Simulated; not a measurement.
# Rhombohedral A7 As, bulk modulus

Reference value: 40.8 GPa (measured, copied from a table, unchecked, extrapolated to 0 K and zero-point effects removed; as tabulated in Lejaeghere et al. (2013), arXiv:1204.2733).

### Question
Which of these levels comes closest to the reference?
A. r²SCAN
B. PBE
C. PBEsol
D. LDA

### Answer
C, PBEsol

| level (code) | value (GPa) | cell (Å³/atom) | error (%) |
|---|---|---|---|
| LDA | 55.0 | 20.38 | +35 |
| PBE | 22.9 | 22.79 | -44 |
| PBEsol | 49.4 | 20.87 | +21 |
| r²SCAN | 6.3 | 28.45 | -85 |

Closest of these to the reference: PBEsol (+21 %). Farthest off: r²SCAN (-85 %). Every level misses the reference by more than 15 %. The r²SCAN relaxation ended with the layers pulled far apart (hexagonal c = 15.3 Å, against 10.1 Å with PBEsol) and a gap of 0.63 eV. Its value thus belongs to a semiconducting state of weakly bound layers, not to the semimetal that the other three levels give.

LDA, PBE, PBEsol, r²SCAN: the cell comes from a level without a dispersion term, which matters for the spacing of layers, chains or molecules. Each level is taken at its own relaxed cell. Cutoffs differ between the levels. The program's density-functional and Hartree–Fock values are scalar-relativistic unless marked +SOC, with PAW data made under PBE.

Differences are worked out from the printed values.
